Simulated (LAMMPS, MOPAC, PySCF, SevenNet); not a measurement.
**Lattice parameter a of rock-salt LiF: levels of theory against measurement**

Reference value: 3.972 Å (measured, static lattice: zero-point anharmonic expansion removed, our sources range from 3.964 to 3.974; as tabulated in Mejia-Rodriguez and Trickey (2018), arXiv:1807.09216).

```csv
level (code),value (Å),error (%)
"ionic model catlow1977 (shell model, LAMMPS)",3.915,-1.44
PM3 semi-empirical Hartree-Fock (MOPAC),4.964,+25
SevenNet-l3i5,4.085,+2.84
PBE (PySCF),4.066 ± 0.02,+2.37
PBE0 (PySCF),4.009 ± 0.02,+0.93
Hartree–Fock (PySCF),3.982 ± 0.02,+0.25
CCSD(T) (PySCF),4.013 ± 0.02,+1.03
```

Closest of the ranked levels: Hartree–Fock (+0.25 %). Farthest off among them: PM3 semi-empirical Hartree-Fock (MOPAC) (+25 %). The bars of Hartree–Fock, PBE0 and CCSD(T) overlap, so the order of these three is not settled.

A ± on a computed value is a rough bar: the spread of its extrapolation, a floor set from checks against published values, or a statistical error. PM3 semi-empirical Hartree-Fock (MOPAC): the cell moved over 20 % in volume from its start. PM3 semi-empirical Hartree-Fock (MOPAC): the method was fitted mainly to molecules. PM3 semi-empirical Hartree-Fock (MOPAC): the run uses a supercell at the zone centre in place of a k mesh.

Empirical potentials (ionic model catlow1977) are fitted to chosen data: where that held the value shown, agreement is built in, and what lay outside the fit can be far off. Machine-learned potentials (SevenNet-l3i5) are trained on DFT data: a solid inside that data is no test of them.

Differences are worked out from the printed values.
